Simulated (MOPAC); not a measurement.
Job for MOPAC: AM1 on CH3NO (SMILES NC=O), a point of a torsion scan.

```
AM1 1SCF PRECISE CHARGE=0 THREADS=1
CH3NO

N     -0.68522361 1    -0.02991577 1    -0.01747288 1
C      0.65782320 1     0.03115745 1     0.05933989 1
O      1.34816935 1    -0.76017557 1     0.64287520 1
H     -1.16265636 1    -0.78877569 1     0.44268855 1
H     -1.22904181 1     0.65100025 1    -0.51523907 1
H      1.06605040 1     0.90461347 1    -0.48273254 1
```

Output:

```
*******************************************************************************
 **                                                                           **
 **                              MOPAC v23.2.5                                **
 **                                                                           **
 *******************************************************************************
 ** MOPAC's Digital Object Identifier: https://doi.org/10.5281/zenodo.6511958 **
 **                                                                           **
 ** Please cite the open-source release paper for use of this MOPAC version:  **
 ** J. E. Moussa and J. J. P. Stewart (2026)                                  **
 ** MOPAC: An open-source semiempirical molecular orbital program             **
 ** J. Open Source Softw., 11(119), 8025, https://doi.org/10.21105/joss.08025 **
 *******************************************************************************

                              AM1 CALCULATION RESULTS

 *******************************************************************************
 *  AM1        - The AM1 Hamiltonian to be used
 *
 *
 *
 *                 CHARGE ON SYSTEM = 0
 *
 *
 *
 *  PRECISE    - TIGHTER CRITERIA TO BE USED
 *  1SCF       - DO 1 SCF AND THEN STOP
 *  THREADS=1  - MULTI-THREADING NOT USED
 *  T=         - A TIME OF 172800.0 SECONDS REQUESTED
 *  DUMP=N     - RESTART FILE WRITTEN EVERY 7200.0 SECONDS REQUESTED
 *******************************************************************************
AM1 1SCF PRECISE CHARGE=0 THREADS=1
 CH3NO

   ATOM   CHEMICAL          X               Y               Z
  NUMBER   SYMBOL      (ANGSTROMS)     (ANGSTROMS)     (ANGSTROMS)

     1       N         -0.68522361  *  -0.02991577  *  -0.01747288  *
     2       C          0.65782320  *   0.03115745  *   0.05933989  *
     3       O          1.34816935  *  -0.76017557  *   0.64287520  *
     4       H         -1.16265636  *  -0.78877569  *   0.44268855  *
     5       H         -1.22904181  *   0.65100025  *  -0.51523907  *
     6       H          1.06605040  *   0.90461347  *  -0.48273254  *



          CARTESIAN COORDINATES

    NO.       ATOM           X           Y           Z

     1         N         -0.6852     -0.0299     -0.0175
     2         C          0.6578      0.0312      0.0593
     3         O          1.3482     -0.7602      0.6429
     4         H         -1.1627     -0.7888      0.4427
     5         H         -1.2290      0.6510     -0.5152
     6         H          1.0661      0.9046     -0.4827

  H: (AM1): M.J.S. DEWAR ET AL, J. AM. CHEM. SOC. 107 3902-3909 (1985)
  C: (AM1): M.J.S. DEWAR ET AL, J. AM. CHEM. SOC. 107 3902-3909 (1985)
  N: (AM1): M.J.S. DEWAR ET AL, J. AM. CHEM. SOC. 107 3902-3909 (1985)
  O: (AM1): M.J.S. DEWAR ET AL, J. AM. CHEM. SOC. 107 3902-3909 (1985)

           Empirical Formula: C H3 N O  =     6 atoms



      MOLECULAR POINT GROUP   :   Cs


      RHF CALCULATION, NO. OF DOUBLY OCCUPIED LEVELS = 9


 -------------------------------------------------------------------------------
 AM1 1SCF PRECISE CHARGE=0 THREADS=1
 CH3NO



     1SCF WAS SPECIFIED, SO BFGS WAS NOT USED
     SCF FIELD WAS ACHIEVED


                              AM1 CALCULATION
                                                       MOPAC v23.2.5 Linux




          FINAL HEAT OF FORMATION =        -41.52428 KCAL/MOL =    -173.73759 KJ/MOL


          COSMO AREA              =         75.06 SQUARE ANGSTROMS
          COSMO VOLUME            =         56.17 CUBIC ANGSTROMS

          IONIZATION POTENTIAL    =         10.731858 EV
          HOMO LUMO ENERGIES (EV) =        -10.732  1.833
          NO. OF FILLED LEVELS    =          9
          MOLECULAR WEIGHT        =         45.0408         POINT GROUP:  Cs

          MOLECULAR DIMENSIONS (Angstroms)

            Atom       Atom       Distance
            H     5    O     3     3.15827
            H     6    H     4     2.85812
            C     2    H     4     0.00004


          SCF CALCULATIONS        =          1





   ATOM   CHEMICAL          X               Y               Z
  NUMBER   SYMBOL      (ANGSTROMS)     (ANGSTROMS)     (ANGSTROMS)

     1       N         -0.68522361  *  -0.02991577  *  -0.01747288  *
     2       C          0.65782320  *   0.03115745  *   0.05933989  *
     3       O          1.34816935  *  -0.76017557  *   0.64287520  *
     4       H         -1.16265636  *  -0.78877569  *   0.44268855  *
     5       H         -1.22904181  *   0.65100025  *  -0.51523907  *
     6       H          1.06605040  *   0.90461347  *  -0.48273254  *

                             CARTESIAN COORDINATES

   1    N       -0.685223610    -0.029915770    -0.017472880
   2    C        0.657823200     0.031157450     0.059339890
   3    O        1.348169350    -0.760175570     0.642875200
   4    H       -1.162656360    -0.788775690     0.442688550
   5    H       -1.229041810     0.651000250    -0.515239070
   6    H        1.066050400     0.904613470    -0.482732540


           Empirical Formula: C H3 N O  =     6 atoms



      MOLECULAR POINT GROUP   :   Cs


                  EIGENVALUES
 -39.75285 -34.46830 -23.33651 -18.96647 -17.33147 -15.27717 -14.84699 -10.92568
 -10.73186   1.83342   2.48002   3.77772   5.32166   6.13172   7.15618


              NET ATOMIC CHARGES AND DIPOLE CONTRIBUTIONS

  ATOM NO.   TYPE          CHARGE      No. of ELECS.   s-Pop       p-Pop
    1          N          -0.460896        5.4609     1.46363     3.99727
    2          C           0.276208        3.7238     1.21798     2.50581
    3          O          -0.354421        6.3544     1.90520     4.44922
    4          H           0.218832        0.7812     0.78117
    5          H           0.227966        0.7720     0.77203
    6          H           0.092311        0.9077     0.90769
 DIPOLE           X         Y         Z       TOTAL
 POINT-CHG.    -2.001     1.686    -1.290     2.917
 HYBRID        -0.609     0.182    -0.174     0.659
 SUM           -2.609     1.869    -1.464     3.528


          ATOMIC ORBITAL ELECTRON POPULATIONS

     Atom    s        px        py        pz
    1  N   1.46363   1.09522   1.32115   1.58089
    2  C   1.21798   0.81340   0.88357   0.80884
    3  O   1.90520   1.58880   1.44211   1.41831
    4  H   0.78117
    5  H   0.77203
    6  H   0.90769

 **********************
 *                    *
 * JOB ENDED NORMALLY *
 *                    *
 **********************




 == MOPAC DONE ==
```

The run finished.

Cost: roughly 0.03 core-seconds.
